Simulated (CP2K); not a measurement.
**AM1 run of HNC (SMILES [C-]#[NH+])**

What is the vertical electron affinity of HNC at AM1? 

The calculation is run with CP2K 2026.2.

**What was measured.**

NIST CCCBDB quotes, for the gas: dipole moment 3.05 D.

The runs below are set against these values where they give the same quantity.

### 1 The system as given

HNC has 3 atoms, charge 0, and is taken as a singlet. SMILES: `[C-]#[NH+]`. The shape is that of a PBE0-D4/def2-TZVP optimisation.

Bond lengths: C1–N2 1.163 Å, N2–H3 0.997 Å. Angles: C1–N2–H3 180.0°.

### 2 The energy at AM1

calc.inp

```
&GLOBAL
   PROJECT_NAME calc
   RUN_TYPE ENERGY
   PRINT_LEVEL MEDIUM
&END GLOBAL

&FORCE_EVAL
   METHOD QS
   &DFT
      &QS
         METHOD AM1
         EPS_DEFAULT 1.0E-10
         &SE
            &COULOMB
               CUTOFF [angstrom] 50
               RC_RANGE [angstrom] 0
            &END COULOMB
            &EXCHANGE
               CUTOFF [angstrom] 50
               RC_RANGE [angstrom] 0
            &END EXCHANGE
         &END SE
      &END QS
      &POISSON
         PERIODIC NONE
         POISSON_SOLVER ANALYTIC
      &END POISSON
      &SCF
         SCF_GUESS ATOMIC
         EPS_SCF 1.0E-07
         MAX_SCF 150
         ADDED_MOS 2
         &DIAGONALIZATION
            ALGORITHM STANDARD
         &END DIAGONALIZATION
         &MIXING
            METHOD DIRECT_P_MIXING
            ALPHA 0.4
         &END MIXING
      &END SCF
      &PRINT
         &MOMENTS
            PERIODIC F
            REFERENCE COM
            MAX_MOMENT 1
         &END MOMENTS
         &MO ON
            ENERGIES T
            OCCUPATION_NUMBERS T
            NDIGITS 6
            &EACH
               QS_SCF 0
            &END EACH
            ADD_LAST NUMERIC
         &END MO
         &HIRSHFELD OFF
         &END HIRSHFELD
      &END PRINT
   &END DFT
   &SUBSYS
      &CELL
         ABC 17.2 17.7 16.5
         PERIODIC NONE
      &END CELL
      &COORD
         C     -0.623470     0.883520    -0.241540
         N      0.031410    -0.044070     0.012200
         H      0.592060    -0.839450     0.229340
      &END COORD
      &TOPOLOGY
         &CENTER_COORDINATES
         &END CENTER_COORDINATES
      &END TOPOLOGY
   &END SUBSYS
&END FORCE_EVAL
```

Run with:

```sh
OMP_NUM_THREADS=1 cp2k.psmp -i calc.inp > calc.out 2>&1
```

The log of the run:

```text
CP2K| version string:                                       CP2K version 2026.2
[...]
 GLOBAL| Method name                                                        CP2K
[...]
 GLOBAL| Run type                                                         ENERGY
[...]
                             - Atoms:                                          3
[...]
                             - Spherical basis functions:                      9
[...]
 Number of electrons:                                                         10
[...]
     1 P_Mix/Diag. 0.40E+00    0.0     0.85992543        -9.8474204845 -9.85E+00
[...]
    17 DIIS/Diag.  0.24E-07    0.0     0.00000003       -12.7534751372 -2.49E-14
  *** SCF run converged in    17 steps ***
  Core-core repulsion energy [eV]:                            271.05657934313280
  Core Hamiltonian energy [eV]:                              -559.75090893300398
  Two-electron integral energy [eV]:                         -116.69075574913025
  Electronic energy [eV]:                                    -618.09628680756907
  Total energy [eV]:                                         -347.03970746443628
  Atomic reference energy [eV]:                               349.18995495722476
  Heat of formation [kcal/mol]:                                49.58588908655105
[...]
 SE_DIPOLE| Moment [Debye]         -1.40128872       1.98765982      -0.54274203
 SE_DIPOLE| Derivative [a.u.]       0.00000000       0.00000000       0.00000000
 ENERGY| Total FORCE_EVAL ( QS ) energy [hartree]            -12.753475137238222
[...]
```

Wall time 0.2 s (1 thread of Arm Neoverse V2, shared host).

### 3 The doublet anion at the same level

mol.inp

```
&GLOBAL
   PROJECT mol
   RUN_TYPE ENERGY
   PRINT_LEVEL MEDIUM
&END GLOBAL

&FORCE_EVAL
   METHOD Quickstep
   &DFT
      CHARGE -1
      MULTIPLICITY 2
      UKS T
      &QS
         METHOD AM1
         EPS_DEFAULT 1.0E-10
         &SE
            &COULOMB
               CUTOFF [angstrom] 50
               RC_RANGE [angstrom] 0
            &END COULOMB
            &EXCHANGE
               CUTOFF [angstrom] 50
               RC_RANGE [angstrom] 0
            &END EXCHANGE
         &END SE
      &END QS
      &POISSON
         PERIODIC NONE
         POISSON_SOLVER ANALYTIC
      &END POISSON
      ! SCF settings
      &SCF
         SCF_GUESS ATOMIC
         EPS_SCF 1.0E-07
         MAX_SCF 150
         ADDED_MOS 2
         &DIAGONALIZATION
            ALGORITHM STANDARD
         &END DIAGONALIZATION
         &MIXING
            METHOD DIRECT_P_MIXING
            ALPHA 0.4
         &END MIXING
      &END SCF
      &PRINT
         &MOMENTS
            PERIODIC F
            REFERENCE COM
            MAX_MOMENT 1
         &END MOMENTS
         &MO ON
            ENERGIES T
            OCCUPATION_NUMBERS T
            NDIGITS 6
            &EACH
               QS_SCF 0
            &END EACH
            ADD_LAST NUMERIC
         &END MO
         &HIRSHFELD OFF
         &END HIRSHFELD
      &END PRINT
   &END DFT
   ! atoms, cell and kinds
   &SUBSYS
      &CELL
         ABC 17.2 17.7 16.5
         PERIODIC NONE
      &END CELL
      &COORD
         C     -0.623470     0.883520    -0.241540
         N      0.031410    -0.044070     0.012200
         H      0.592060    -0.839450     0.229340
      &END COORD
      &TOPOLOGY
         &CENTER_COORDINATES
         &END CENTER_COORDINATES
      &END TOPOLOGY
   &END SUBSYS
&END FORCE_EVAL
```

Run with:

```sh
OMP_NUM_THREADS=1 cp2k.psmp mol.inp > mol.out
```

The log of the run:

```text
CP2K| version string:                                       CP2K version 2026.2
[...]
 GLOBAL| Method name                                                        CP2K
[...]
 GLOBAL| Run type                                                         ENERGY
[...]
                             - Atoms:                                          3
[...]
                             - Spherical basis functions:                      9
[...]
 Number of electrons:                                                          6
[...]
     1 P_Mix/Diag. 0.40E+00    0.0     0.45079610       -10.0334958483 -1.00E+01
[...]
   117 DIIS/Diag.  0.81E-07    0.0     0.00000010       -12.6776290610 -1.12E-13
  *** SCF run converged in   117 steps ***
  Core-core repulsion energy [eV]:                            271.05657934313280
  Core Hamiltonian energy [eV]:                              -596.91183313586725
  Two-electron integral energy [eV]:                          -38.24115395652728
  Electronic energy [eV]:                                    -616.03241011413093
  Total energy [eV]:                                         -344.97583077099813
  Atomic reference energy [eV]:                               349.18995495722476
  Heat of formation [kcal/mol]:                                97.18002006559610
[...]
 SE_DIPOLE| Moment [Debye]         -1.98677480       2.82249644      -0.76920074
 SE_DIPOLE| Derivative [a.u.]       0.00000000       0.00000000       0.00000000
 ENERGY| Total FORCE_EVAL ( QS ) energy [hartree]            -12.677629061040196
[...]
```

Run time: 0.36 s. Hardware: 1 thread of Arm Neoverse V2, shared host.

### 4 Outcome

At AM1:

| quantity | value |
| --- | --- |
| singlet HNC: total energy | -12.75348 Eh |
| singlet HNC: dipole moment | 2.49 D |
| singlet HNC: HOMO energy | -12.46 eV |
| singlet HNC: LUMO energy | 2.21 eV |
| singlet HNC: HOMO–LUMO gap | 14.67 eV |
| singlet HNC: heat of formation | 49.6 kcal/mol |
| doublet anion: total energy | -12.67763 Eh |
| doublet anion: HOMO energy (highest over α and β) | 1.92 eV |
| doublet anion: LUMO energy (lowest over α and β) | 10.39 eV |
| doublet anion: heat of formation | 97.2 kcal/mol |
| vertical electron affinity (to the doublet anion) | -2.064 eV |

In words: The anion lies 2.06 eV (199 kJ/mol) above the neutral: the electron isn't bound at this level. Experiment gives 3.05 D for the dipole moment (NIST CCCBDB), so the computed value is 0.56 D (18 %) too low. The HOMO (doublet anion) lies at positive energy, 1.92 eV: the electron is unbound at this level or held by a compact basis; values depend on the basis.
